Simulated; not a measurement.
According to DFT-PBE with PAW potentials, Li₂O in the anti-fluorite structure (Fm-3m) relaxes to a = 4.626 Å. O has 8 nearest neighbours from 2.00 Å (cubic); Li has 4 nearest neighbours from 2.00 Å (tetrahedral). Its formation energy from the elements is -1.83 eV/atom, with no fitted shifts.

It is gapped at this level: 4.98 eV (indirect). The valence maximum lies at Γ and the conduction minimum at X (3 equivalent valleys). HSE06 on the same cell gives 6.57 eV. Electrons at the band edge weigh 0.44, 0.44, 0.85 mₑ (principal values).

The bulk modulus is 79.4 GPa. Bader charges are O -1.71, Li +0.86 e.

Measured, for comparison: gap (eV) 8.00 [temperature not stated; as given in arXiv:1807.05623] against 4.98; HSE06 6.57; a (Å) 4.573 [0 K or low temperature; as given in Alok Shukla, Michael Dolg, Peter Fulde et al., The Journal of Chemical Physics (1998), arXiv:cond-mat/9803380] against 4.626; B₀ (GPa) 89.0 [0 K or low temperature; as given in Alok Shukla, Michael Dolg, Peter Fulde et al., The Journal of Chemical Physics (1998), arXiv:cond-mat/9803380] against 79.4. The calculation is for a static lattice.

Symmetry was held in the PBE relaxation. The volume moved by -18 % from the start of the relaxation. The volume fell by over 15 % from the filed cell, which may lack light atoms or belong to other conditions. The references are the lowest solids computed at this level, not always the standard phases (solids in place of the gases).

Potentials: the later of the program's two PAW sets.
